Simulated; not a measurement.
Relaxed-ion elastic tensor of GaSb (zinc blende, space group No. 216) in GPa (Voigt order), the unnamed program at the PBEsol level (PAW); density 5.57 g/cm³, 28.52 Å³ per atom.

```
80.9  37.0  37.0   0.0   0.0   0.0
37.0  80.9  37.0   0.0   0.0   0.0
37.0  37.0  80.9   0.0   0.0   0.0
 0.0   0.0   0.0  39.2   0.0   0.0
 0.0   0.0   0.0   0.0  39.2   0.0
 0.0   0.0   0.0   0.0   0.0  39.2
```

Q: Is the crystal mechanically stable?

A: Yes: the smallest eigenvalue of C is 39.2 GPa.

Q: Work out the Voigt, Reuss and Hill averages.

A: K_V = 51.6, K_R = 51.6, K_H = 51.6; G_V = 32.3, G_R = 29.8, G_H = 31.0 GPa.

Q: Give Young's modulus, Poisson's ratio, Pugh's ratio and the universal anisotropy index.

A: E = 9KG/(3K + G) = 77.6 GPa; ν = 0.25; K/G = 1.66 (near the Pugh limit of 1.75, no verdict); A_U = 5G_V/G_R + K_V/K_R − 6 = 0.41.

Q: Estimate the sound speeds and the Debye temperature.

A: v_l = √((K + 4G/3)/ρ) = 4090 m/s, v_t = √(G/ρ) = 2360 m/s, mean 2620 m/s; Θ = (h/k)(3n/4πV)^(1/3) v_m = 255 K.

Q: Give the Zener ratio and Young's modulus along [100], [110] and [111].

A: A = 2C44/(C11 − C12) = 1.78; 1/E = S11 − 2(S11 − S12 − S44/2)Γ with Γ = 0, 1/4, 1/3 gives 57.7, 81.1, 93.8 GPa.

Space group F-43m (zinc blende). Symmetry was held in the PBEsol relaxation. The measured gap is 0.84 eV (E0, Γ; static lattice; as given in arXiv:2302.06325), which this level misses. As this level gives no gap, shear constants depend on the k-mesh and smearing (Fermi–Dirac, 0.1 eV here). Scalar-relativistic: spin–orbit coupling is off unless named, which matters more the heavier the elements.

Potentials: the later of the program's two PAW sets.
